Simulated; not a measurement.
Results of r²SCAN (plane waves, PAW) for 1T (CdI2-type) ZrSe₂.

Settings: plane-wave cutoff 560 eV, 12×12×6 k mesh (along the axes of the cell as run), Fermi–Dirac smearing 0.01 eV, scalar-relativistic PAW data made under PBE.

Response to compression and expansion:

Shape and atoms are relaxed at each volume.

```csv
V (Å³/atom),P (GPa),direct gap at Γ (eV),smallest gap on the k mesh (eV),c (Å)
25.788,0.89,1.388,0.660,6.219
26.325,0.39,1.423,0.727,6.313
26.862,0.00,1.432,0.762,6.412
27.399,-0.26,1.438,0.790,6.520
27.937,-0.42,1.444,0.814,6.632
```

The fundamental gap (0.76 eV at the equilibrium volume, with added k points) lies elsewhere than Γ–Γ.

Measured, for comparison: band gap 1.18 eV (temperature not stated, not corrected to a static lattice, fundamental, indirect, our sources range from 0.90 to 1.20; as tabulated in Rybak et al. (2022), arXiv:2210.12074).

Note: for a layered or molecular solid the relaxed cell lies over 5 % above the published volume, where the minimum can be shallow; the cell comes from a level without a dispersion term, which matters for the spacing of layers, chains or molecules; the bulk modulus comes from volumes at which shape and atoms were relaxed.

Spin–orbit coupling is not included.

The program is a quantum-chemistry and plane-wave code.
